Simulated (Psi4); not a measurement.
# HNC (SMILES [C-]#[NH+]) at M06-2X/aug-cc-pVTZ

Aim: the vertical ionisation energy of HNC at M06-2X/aug-cc-pVTZ, from 2 runs. The job is set up through a Python script.

The results are computed with Psi4 1.11.

**Experimental background.**

NIST CCCBDB quotes, for the gas: dipole moment 3.05 D.

The results are compared with them further down.

## Step 1: The system as given

HNC has 3 atoms, charge 0, and is taken as a singlet. As SMILES, `[C-]#[NH+]`. The coordinates come from a PBE0-D4/def2-TZVP relaxation.

Bond lengths: C1–N2 1.163 Å, N2–H3 0.997 Å. Angles: C1–N2–H3 180.0°.

## Step 2: Energy and forces at M06-2X/aug-cc-pVTZ

run.py

```python
import psi4

psi4.set_memory('2200 MB')
psi4.set_num_threads(1)
psi4.core.set_output_file('output.dat', False)

mol = psi4.geometry("""
0 1
C     -0.623470     0.883520    -0.241540
N      0.031410    -0.044070     0.012200
H      0.592060    -0.839450     0.229340
symmetry c1
""")

psi4.set_options({
    'basis': 'aug-cc-pVTZ',
    'puream': True,
    'e_convergence': 1e-09,
    'd_convergence': 1e-08,
    'scf_type': 'pk',
    'dft_radial_points': 99,
    'dft_spherical_points': 590,
})

result = psi4.gradient('m06-2x', molecule=mol)
print('gradient / Eh bohr^-1')
print(result.np.round(6))
```

Launch:

```sh
$ python run.py
```

output.dat, cut to the lines that bear on the results:

```text
[...]
  Running in c1 symmetry.
[...]
  Nuclear repulsion =   24.287414571477516
[...]
  Multiplicity = 1
[...]
  Nalpha       = 7
  Nbeta        = 7
[...]
    Number of basis functions: 115
[...]
   @RKS iter   1:   -93.31262846705698   -5.84471e-01   4.24260e-03 DIIS/ADIIS
[...]
   @RKS iter   9:   -93.40344334738928   -9.05231e-12   2.34639e-09 DIIS
[...]
    Orbital Energies [Eh]
    ---------------------
    Doubly Occupied:
       1A    -14.794292     2A    -10.597723     3A     -1.066881
       4A     -0.752127     5A     -0.456000     6A     -0.456000
       7A     -0.392338
[...]
  @RKS Final Energy:   -93.40344334738928
   => Energetics <=
    Nuclear Repulsion Energy =             24.2874145714775160
    One-Electron Energy =                -173.3455305749343154
    Two-Electron Energy =                  61.7140447311006639
    DFT Exchange-Correlation Energy =      -6.0593720750331324
    Empirical Dispersion Energy =           0.0000000000000000
    VV10 Nonlocal Energy =                  0.0000000000000000
    Total Energy =                        -93.4034433473892705
[...]
 Multipole Moments:
 ------------------------------------------------------------------------------------
     Multipole            Electronic (a.u.)      Nuclear  (a.u.)        Total (a.u.)
 ------------------------------------------------------------------------------------
 L = 1.  Multiply by 2.5417464519 to convert [e a0] to [Debye]
 Dipole X            :         -0.1157572            0.8312849            0.7155277
 Dipole Y            :          0.1539221           -1.1052905           -0.9513684
 Dipole Z            :          0.0000000            0.0000000            0.0000000
 Magnitude           :                                                    1.1904124
[...]
  -Total Gradient:
     Atom            X                  Y                   Z
    ------   -----------------  -----------------  -----------------
       1       -0.002614501859     0.003454976970     0.000000000000
       2        0.003294029152    -0.004338610805    -0.000000000000
       3       -0.000685968279     0.000892259929    -0.000000000000
[...]
```

Standard output:

```text
gradient / Eh bohr^-1
[[-0.002615  0.003455  0.      ]
 [ 0.003294 -0.004339 -0.      ]
 [-0.000686  0.000892 -0.      ]]
```

Run time: 26 s. Hardware: 1 thread of Intel Xeon Platinum 8488C (Sapphire Rapids), shared host; peak memory 0.8 GiB.

## Step 3: The doublet cation

run.py

```python
import psi4

psi4.set_memory(2200000000)
psi4.set_num_threads(1)
psi4.set_output_file('chn.out', False)

m = psi4.geometry("""
1 2
C     -0.623470     0.883520    -0.241540
N      0.031410    -0.044070     0.012200
H      0.592060    -0.839450     0.229340
symmetry c1
""")

options = {'reference': 'uks', 'puream': True, 'e_convergence': 1e-09, 'd_convergence': 1e-08, 'scf_type': 'pk', 'dft_radial_points': 99, 'dft_spherical_points': 590, 'maxiter': 100}
psi4.set_options(options)

E, wfn = psi4.gradient("m06-2x/aug-cc-pVTZ", return_wfn=True)
psi4.oeprop(wfn, "MULLIKEN_CHARGES", "DIPOLE", "LOWDIN_CHARGES")
print('gradient / Eh bohr^-1')
print(E.np.round(6))
print(f'energy = {wfn.energy():.10f} Eh')
```

Launch:

```sh
$ python run.py
```

chn.out, cut to the lines that bear on the results:

```text
[...]
  Running in c1 symmetry.
[...]
  Nuclear repulsion =   24.287414571477516
[...]
  Multiplicity = 2
[...]
  Nalpha       = 7
  Nbeta        = 6
[...]
    Number of basis functions: 115
[...]
   @UKS iter   1:   -92.85243586215719   -1.24278e-01   4.46120e-03 ADIIS/DIIS
[...]
   @UKS iter  14:   -92.95655512444567   -7.04858e-12   7.76074e-09 DIIS
[...]
   @S^2 Observed:                7.833704187E-01
[...]
  @UKS Final Energy:   -92.95655512444567
   => Energetics <=
    Nuclear Repulsion Energy =             24.2874145714775160
    One-Electron Energy =                -168.1819537074122195
    Two-Electron Energy =                  56.8272388570379405
    DFT Exchange-Correlation Energy =      -5.8892548455489102
    Empirical Dispersion Energy =           0.0000000000000000
    VV10 Nonlocal Energy =                  0.0000000000000000
    Total Energy =                        -92.9565551244456714
  UHF NO Occupations:
  HONO-2 :    5  A 1.9917160
  HONO-1 :    6  A 1.9917159
[...]
  -Total Gradient:
     Atom            X                  Y                   Z
    ------   -----------------  -----------------  -----------------
       1       -0.053485554864     0.071018179602     0.000000000000
       2        0.067963828836    -0.090255426463    -0.000000000000
       3       -0.014483945138     0.019245010389    -0.000000000000
[...]
 Multipole Moments:
 ------------------------------------------------------------------------------------
     Multipole            Electronic (a.u.)      Nuclear  (a.u.)        Total (a.u.)
 ------------------------------------------------------------------------------------
 L = 1.  Multiply by 2.5417464519 to convert [e a0] to [Debye]
 Dipole X            :         -0.7234192            0.8312849            0.1078658
 Dipole Y            :          0.9612489           -1.1052905           -0.1440416
 Dipole Z            :          0.0000000            0.0000000            0.0000000
 Magnitude           :                                                    0.1799528
[...]
```

The script printed:

```text
gradient / Eh bohr^-1
[[-0.053486  0.071018  0.      ]
 [ 0.067964 -0.090255 -0.      ]
 [-0.014484  0.019245 -0.      ]]
energy = -92.9565551244 Eh
```

It took 46 s on 1 thread of Intel Xeon Platinum 8488C (Sapphire Rapids), shared host; peak memory 0.8 GiB.

## Step 4: What came out

At M06-2X/aug-cc-pVTZ:

| quantity | value |
| --- | --- |
| singlet HNC: total energy | -93.40344 Eh |
| singlet HNC: dipole moment | 3.03 D |
| singlet HNC: HOMO energy | -10.68 eV |
| singlet HNC: LUMO energy | -0.26 eV |
| singlet HNC: HOMO–LUMO gap | 10.42 eV |
| singlet HNC: largest force on an atom | 0.280 eV/Å |
| doublet cation: total energy | -92.95656 Eh |
| doublet cation: HOMO energy (highest over α and β) | -21.51 eV |
| doublet cation: LUMO energy (lowest over α and β) | -17.48 eV |
| doublet cation: ⟨S²⟩ | 0.783 |
| doublet cation: largest force on an atom | 5.810 eV/Å |
| vertical ionisation energy (to the doublet cation) | 12.160 eV |

What this shows: The vertical ionisation energy comes to 12.16 eV (280 kcal/mol). The largest force (singlet HNC) is 0.28 eV/Å: the shape isn't a stationary point for this species at this level. −ε(HOMO) before ionisation, 10.68 eV, is 1.48 eV below this ionisation energy. At M06-2X/aug-cc-pVTZ: The measured dipole moment is 3.05 D (NIST CCCBDB); the computed value is 0.02 D (0.8 %) too low.
